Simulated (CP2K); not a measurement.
# C3H3NO (oxazole): BLYP-D3(BJ)/DZVP-MOLOPT-SR-GTH (core potential), part 2 of 2

CP2K 2026.2. Earlier steps stand in the parts before.

## Step 3: The doublet cation

File molecule.xyz:

```xyz
8

C     -0.061900     0.929600     0.395600
C      1.003400     0.196300     0.014100
O      0.543600    -0.991000    -0.459600
C     -0.792200    -0.904500    -0.335200
N     -1.214100     0.202900     0.162800
H     -0.086300     1.920900     0.818200
H      2.069100     0.345200     0.007300
H     -1.369200    -1.756600    -0.659100
```

File gas.inp:

```
&GLOBAL
  PROJECT gas
  RUN_TYPE ENERGY
  PRINT_LEVEL MEDIUM
&END GLOBAL

&FORCE_EVAL
  METHOD QS
  &DFT
    BASIS_SET_FILE_NAME BASIS_MOLOPT
    POTENTIAL_FILE_NAME GTH_POTENTIALS
    CHARGE 1
    MULTIPLICITY 2
    UKS T
    &QS
      METHOD GPW
      EPS_DEFAULT 1.0E-10
    &END QS
    &MGRID
      CUTOFF 400
      REL_CUTOFF 50
      NGRIDS 4
    &END MGRID
    ! cluster boundary conditions
    &POISSON
      PERIODIC NONE
      POISSON_SOLVER MULTIPOLE
    &END POISSON
    &SCF
      SCF_GUESS ATOMIC
      EPS_SCF 1.0E-06
      MAX_SCF 50
      &OT ON
        MINIMIZER CG
        PRECONDITIONER FULL_ALL
      &END OT
      &OUTER_SCF
        EPS_SCF 1.0E-06
        MAX_SCF 8
      &END OUTER_SCF
    &END SCF
    &XC
      &XC_FUNCTIONAL BLYP
      &END XC_FUNCTIONAL
      &VDW_POTENTIAL
        POTENTIAL_TYPE PAIR_POTENTIAL
        &PAIR_POTENTIAL
          TYPE DFTD3(BJ)
          PARAMETER_FILE_NAME dftd3.dat
          REFERENCE_FUNCTIONAL BLYP
          R_CUTOFF 15
        &END PAIR_POTENTIAL
      &END VDW_POTENTIAL
    &END XC
    ! extra output
    &PRINT
      &MOMENTS
        PERIODIC F
        REFERENCE COM
        MAX_MOMENT 1
      &END MOMENTS
      &MO_CUBES
        NLUMO 5
        NHOMO -1
        WRITE_CUBE F
      &END MO_CUBES
      &HIRSHFELD OFF
      &END HIRSHFELD
    &END PRINT
  &END DFT
  ! atoms, cell and kinds
  &SUBSYS
    ! box in angstrom
    &CELL
      ABC [angstrom] 10.4 10.7 8.5
      PERIODIC NONE
    &END CELL
    &TOPOLOGY
      COORD_FILE_NAME molecule.xyz
      COORD_FILE_FORMAT XYZ
      &CENTER_COORDINATES
      &END CENTER_COORDINATES
    &END TOPOLOGY
    &KIND C
      BASIS_SET DZVP-MOLOPT-SR-GTH-q4
      POTENTIAL GTH-BLYP-q4
    &END KIND
    &KIND O
      BASIS_SET DZVP-MOLOPT-SR-GTH-q6
      POTENTIAL GTH-BLYP-q6
    &END KIND
    &KIND N
      BASIS_SET DZVP-MOLOPT-SR-GTH-q5
      POTENTIAL GTH-BLYP-q5
    &END KIND
    &KIND H
      BASIS_SET DZVP-MOLOPT-SR-GTH-q1
      POTENTIAL GTH-BLYP-q1
    &END KIND
  &END SUBSYS
&END FORCE_EVAL
```

Launch:

```sh
$ OMP_NUM_THREADS=1 cp2k.psmp gas.inp > gas.out
```

What it wrote:

```text
CP2K| version string:                                       CP2K version 2026.2
 CP2K| Input file name                                                   gas.inp

 GLOBAL| Basis set file name                                        BASIS_MOLOPT
 GLOBAL| Potential file name                                      GTH_POTENTIALS
 GLOBAL| Coordinate file name                                       molecule.xyz
 GLOBAL| Method name                                                        CP2K
 GLOBAL| Project name                                                        gas
 GLOBAL| Run type                                                         ENERGY
 GLOBAL| FFT library                                                       FFTW3
 GLOBAL| Diagonalization library                                       ScaLAPACK
 GLOBAL| Global print level                                               MEDIUM
 GLOBAL| Total number of message passing processes                             1
 GLOBAL| Number of threads for this process                                    1
 GLOBAL| CPU model name                                                  UNKNOWN

 CELL| Volume [angstrom^3]:                                           945.880000
 CELL| Vector a [angstrom]:      10.400     0.000     0.000   |a| =    10.400000
 CELL| Vector b [angstrom]:       0.000    10.700     0.000   |b| =    10.700000
 CELL| Vector c [angstrom]:       0.000     0.000     8.500   |c| =     8.500000
 CELL| Angle (b,c), alpha [degree]:                                    90.000000
 CELL| Angle (a,c), beta  [degree]:                                    90.000000
 CELL| Angle (a,b), gamma [degree]:                                    90.000000
 CELL| Numerically orthorhombic:                                             YES
 CELL| Periodicity                                                          NONE

 GENERATE|  Preliminary Number of Bonds generated:                             0
 GENERATE|  Achieved consistency in connectivity generation.

 PW_GRID| Information for grid number                                          1
 PW_GRID| Cutoff [a.u.]                                                     27.8
 PW_GRID| spherical cutoff:                                                   NO
 PW_GRID|   Bounds   1              0      49                Points:          50
 PW_GRID|   Bounds   2              0      49                Points:          50
 PW_GRID|   Bounds   3              0      49                Points:          50
 PW_GRID| Volume element (a.u.^3)  0.5106E-01     Volume (a.u.^3)      6383.1147
 PW_GRID| Grid span                                                    HALFSPACE

 DFT| Spin unrestricted (spin-polarized) Kohn-Sham calculation               UKS
 DFT| Multiplicity                                                             2
 DFT| Number of spin states                                                    2
 DFT| Charge                                                                   1
 DFT| Self-interaction correction (SIC)                                       NO
 DFT| Cutoffs: density                                              1.000000E-10
 DFT|          gradient                                             1.000000E-10
 DFT|          tau                                                  1.000000E-10
 DFT|          cutoff_smoothing_range                               0.000000E+00
 DFT| XC density smoothing                                                  NONE
 DFT| XC derivatives                                                          PW

 FUNCTIONAL| BECKE88:
 FUNCTIONAL| LYP:

 vdW POTENTIAL|                                                   Pair Potential
 vdW POTENTIAL|          DFT-D3 (Version 3.1)
 vdW POTENTIAL|          Potential Form: S. Grimme et al, JCP 132: 154104 (2010)
 vdW POTENTIAL|          BJ Damping: S. Grimme et al, JCC 32: 1456 (2011)
 vdW POTENTIAL|          Cutoff Radius [Bohr]:                             28.35
 vdW POTENTIAL|          s6 Scaling Factor:                               1.0000
 vdW POTENTIAL|          a1 Damping Factor:                               0.4298
 vdW POTENTIAL|          s8 Scaling Factor:                               2.6996
 vdW POTENTIAL|          a2 Damping Factor:                               4.2359
 vdW POTENTIAL|          Cutoff for CN calculation:                   0.1000E-05

 QS| Method:                                                                 GPW
 QS| Density plane wave grid type                        NON-SPHERICAL FULLSPACE
 QS| Number of grid levels:                                                    4
 QS| Density cutoff [a.u.]:                                                200.0
 QS| Multi grid cutoff [a.u.]: 1) grid level                               200.0
 QS|                           2) grid level                                66.7
 QS|                           3) grid level                                22.2
 QS|                           4) grid level                                 7.4
 QS| Grid level progression factor:                                          3.0
 QS| Relative density cutoff [a.u.]:                                        25.0
 QS| Interaction thresholds: eps_pgf_orb:                                1.0E-05
 QS|                         eps_filter_matrix:                          0.0E+00
 QS|                         eps_core_charge:                            1.0E-12
 QS|                         eps_rho_gspace:                             1.0E-10
 QS|                         eps_rho_rspace:                             1.0E-10
 QS|                         eps_gvg_rspace:                             1.0E-05
[... 186 lines left out ...]
  Decoupling Energy:                                               0.0969656969
[... 3 lines left out ...]
  Decoupling Energy:                                               0.0906566856
[... 3 lines left out ...]
  Decoupling Energy:                                               0.0882583134
[... 3 lines left out ...]
  Decoupling Energy:                                               0.0896641470
[... 3 lines left out ...]
  Decoupling Energy:                                               0.0892631874
[... 3 lines left out ...]
  Decoupling Energy:                                               0.0888889295
[... 3 lines left out ...]
  Decoupling Energy:                                               0.0894195555
[... 3 lines left out ...]
  Decoupling Energy:                                               0.0892832170
[... 3 lines left out ...]
  Decoupling Energy:                                               0.0892700218
[... 3 lines left out ...]
  Decoupling Energy:                                               0.0892611619
[... 3 lines left out ...]
  Decoupling Energy:                                               0.0892954374
[... 3 lines left out ...]
  Decoupling Energy:                                               0.0892860180
[... 3 lines left out ...]
  Decoupling Energy:                                               0.0893301233
[... 3 lines left out ...]
  Decoupling Energy:                                               0.0893170529
[... 3 lines left out ...]
  Decoupling Energy:                                               0.0893366098
[... 3 lines left out ...]
  Decoupling Energy:                                               0.0893381173
[... 3 lines left out ...]
  Decoupling Energy:                                               0.0893577847
[... 3 lines left out ...]
  Decoupling Energy:                                               0.0893541350
[... 3 lines left out ...]
  Decoupling Energy:                                               0.0893558902
[... 3 lines left out ...]
  Decoupling Energy:                                               0.0893631634
[... 3 lines left out ...]
  Decoupling Energy:                                               0.0893587927
[... 3 lines left out ...]
  Decoupling Energy:                                               0.0893518069
[... 3 lines left out ...]
  Decoupling Energy:                                               0.0893598428
[... 3 lines left out ...]
  Decoupling Energy:                                               0.0893566340
[... 3 lines left out ...]
  Decoupling Energy:                                               0.0893559579
[... 3 lines left out ...]
  Decoupling Energy:                                               0.0893568948
[... 3 lines left out ...]
  Decoupling Energy:                                               0.0893557389
[... 3 lines left out ...]
  Decoupling Energy:                                               0.0893557261
[... 3 lines left out ...]
  Decoupling Energy:                                               0.0893564642
[... 3 lines left out ...]
  Decoupling Energy:                                               0.0893559649
[... 3 lines left out ...]
  Decoupling Energy:                                               0.0893560032
[... 3 lines left out ...]
  Decoupling Energy:                                               0.0893560804
[... 3 lines left out ...]
  Decoupling Energy:                                               0.0893560615
[... 3 lines left out ...]
  Decoupling Energy:                                               0.0893559541
[... 3 lines left out ...]
  Decoupling Energy:                                               0.0893561085
[... 3 lines left out ...]
  Decoupling Energy:                                               0.0893558813
[... 3 lines left out ...]
  Decoupling Energy:                                               0.0893560222
[... 3 lines left out ...]
  Decoupling Energy:                                               0.0893560209
[... 3 lines left out ...]
  Decoupling Energy:                                               0.0893560006
[... 3 lines left out ...]
  Decoupling Energy:                                               0.0893560130
    40 OT CG       0.20E+00    1.7     0.00000108       -44.3361387382 -5.28E-10
  Decoupling Energy:                                               0.0893560263
     - OT LS       0.21E+00    0.8                      -44.3361387384
  Decoupling Energy:                                               0.0893560273
    41 OT CG       0.21E+00    1.7     0.00000057       -44.3361387384 -2.47E-10

  *** SCF run converged in    41 steps ***

  Electronic density on regular grids:        -24.9999999990        0.0000000010
  Core density on regular grids:               25.9999999984       -0.0000000016
  Total charge density on r-space grids:        0.9999999994
  Total charge density g-space grids:           0.9999999994

  Overlap energy of the core charge distribution:               0.00000223126266
  Self energy of the core charge distribution:               -110.93546173293095
  Core Hamiltonian energy:                                     33.13549082224824
  Hartree energy:                                              45.38202983049386
  Exchange-correlation energy:                                -11.90676076311623
  Dispersion energy:                                           -0.01143912637735

  Total energy:                                               -44.33613873841974

  outer SCF iter =    1 RMS gradient =   0.57E-06 energy =        -44.3361387384
  outer SCF loop converged in   1 iterations or   81 steps

  Integrated spin density:                                          1.0000000000
  Integrated absolute spin density:                                 1.1521950578
  Ideal and single determinant S**2 :                    0.750000       0.757884

 !-----------------------------------------------------------------------------!
                     Mulliken Population Analysis

 #  Atom  Element  Kind  Atomic population (alpha,beta) Net charge  Spin moment
       1     C        1         2.035229     1.784837     0.179934     0.250392
       2     C        1         2.115937     1.612692     0.271370     0.503245
       3     O        2         2.965628     3.019638     0.014734    -0.054010
[... 4 lines of this table left out ...]
       8     H        4         0.446986     0.456821     0.096193    -0.009835
 # Total charge and spin       13.000000    12.000000     1.000000     1.000000

 !-----------------------------------------------------------------------------!

 ELECTRIC/MAGNETIC MOMENTS
  Reference Point [Bohr]              9.00391934      9.68552442      7.77126967
  Charges
    Electronic=    -25.00000000    Core=    26.00000000    Total=     1.00000000
  Dipoles are based on the traditional operator.
  Dipole moment [Debye]
    X=  0.2024791E+01 Y=  0.7596095E+00 Z=  0.1886005E+00  Total=      2.1707962

  Eigenvalues of the occupied subspace spin            1
 ---------------------------------------------
      -1.33061681     -1.12249104     -0.99137307     -0.84992803
      -0.81577000     -0.75826628     -0.70621498     -0.68028793
      -0.64922909     -0.61786314     -0.55699378     -0.52612371
      -0.50193832
 Fermi Energy [eV] :  -13.658436

  Eigenvalues of the occupied subspace spin            2
 ---------------------------------------------
      -1.32702625     -1.11867422     -0.97273292     -0.84311673
      -0.80566846     -0.75517192     -0.68677930     -0.67615292
      -0.64619862     -0.61557853     -0.54896222     -0.50060380
 Fermi Energy [eV] :  -13.622122

  Using OT eigensolver for additional unoccupied orbitals spin            1
  Lowest Eigenvalues of the unoccupied subspace spin            1
 -----------------------------------------------------
 OT| Eigensolver reached convergence in 157 iterations
      -0.31950670     -0.26484822     -0.15109619     -0.11632496
      -0.09343338

  Using OT eigensolver for additional unoccupied orbitals spin            2
  Lowest Eigenvalues of the unoccupied subspace spin            2
 -----------------------------------------------------
 OT| Eigensolver reached convergence in 187 iterations
      -0.47489137     -0.27898718     -0.23257909     -0.14220669
      -0.10919558

 HOMO - LUMO gap [eV] :    4.964217
 HOMO - LUMO gap [eV] :    0.699671

 ENERGY| Total FORCE_EVAL ( QS ) energy [hartree]            -44.336138738419741

 MEMORY| Estimated peak process memory [MiB]                                1022

 -------------------------------------------------------------------------------
 ----                             MULTIGRID INFO                            ----
 -------------------------------------------------------------------------------
 count for grid        1:          19605          cutoff [a.u.]          200.00
 count for grid        2:           8122          cutoff [a.u.]           66.67
 count for grid        3:           4524          cutoff [a.u.]           22.22
 count for grid        4:           1315          cutoff [a.u.]            7.41
 total gridlevel count  :          33566

 -------------------------------------------------------------------------------
 -                                                                             -
 -                                T I M I N G                                  -
 -                                                                             -
 -------------------------------------------------------------------------------
 SUBROUTINE                       CALLS  ASD         SELF TIME        TOTAL TIME
                                MAXIMUM       AVERAGE  MAXIMUM  AVERAGE  MAXIMUM
 CP2K                                 1  1.0    0.132    0.132  110.344  110.344
 qs_energies                          1  2.0    0.000    0.000  109.823  109.823
 scf_env_do_scf                       1  3.0    0.000    0.000  108.264  108.264
 scf_env_do_scf_inner_loop           81  4.0    0.006    0.006  106.636  106.636
 qs_ks_update_qs_env                 82  5.0    0.001    0.001   82.729   82.729
 rebuild_ks_matrix                   81  6.0    0.000    0.000   82.721   82.721
 qs_ks_build_kohn_sham_matrix        81  7.0    0.011    0.011   82.721   82.721
 qs_vxc_create                       81  8.0    0.002    0.002   66.905   66.905
 fft_wrap_pw1pw2                   2004 10.1    0.035    0.035   65.658   65.658
 fft_wrap_pw1pw2_200               1266 11.7    0.371    0.371   63.198   63.198
 xc_vxc_pw_create                    41  9.0    0.845    0.845   46.506   46.506
 xc_rho_set_and_dset_create          81 10.0    4.665    4.665   43.126   43.126
 xc_pw_derive                       732 11.0    0.009    0.009   39.675   39.675
 fft3d_s                           2005 12.1   39.332   39.332   39.343   39.343
 qs_rho_update_rho_low               82  5.0    0.001    0.001   25.131   25.131
 -------------------------------------------------------------------------------

 -------------------------------------------------------------------------------
```

Run time: 1.8 min. Hardware: 1 thread of Arm Neoverse V2, shared host; peak memory 1 GiB.

## Step 4: Outcome

The summary covers parts 1 to 2.

Level: BLYP-D3(BJ)/DZVP-MOLOPT-SR-GTH (core potential).

| quantity | value |
| --- | --- |
| singlet C3H3NO: total energy | -44.68476 Eh |
| singlet C3H3NO: dipole moment | 1.59 D |
| singlet C3H3NO: HOMO energy | -6.03 eV |
| singlet C3H3NO: LUMO energy | -0.88 eV |
| singlet C3H3NO: HOMO–LUMO gap | 5.15 eV |
| singlet C3H3NO: dispersion energy | -30.03 kJ/mol |
| doublet cation: total energy | -44.33614 Eh |
| doublet cation: HOMO energy (highest over α and β) | -13.62 eV |
| doublet cation: LUMO energy (lowest over α and β) | -12.92 eV |
| doublet cation: dispersion energy | -30.03 kJ/mol |
| doublet cation: ⟨S²⟩ | 0.758 |
| vertical ionisation energy (to the doublet cation) | 9.486 eV |

What this shows: Removing an electron at fixed nuclei costs 9.49 eV (219 kcal/mol). −ε(HOMO) before ionisation, 6.03 eV, is 3.46 eV below this ionisation energy. At BLYP-D3(BJ)/DZVP-MOLOPT-SR-GTH: Experiment gives 1.50 D for the dipole moment (NIST CCCBDB), so the computed value is 0.09 D (6 %) too high.
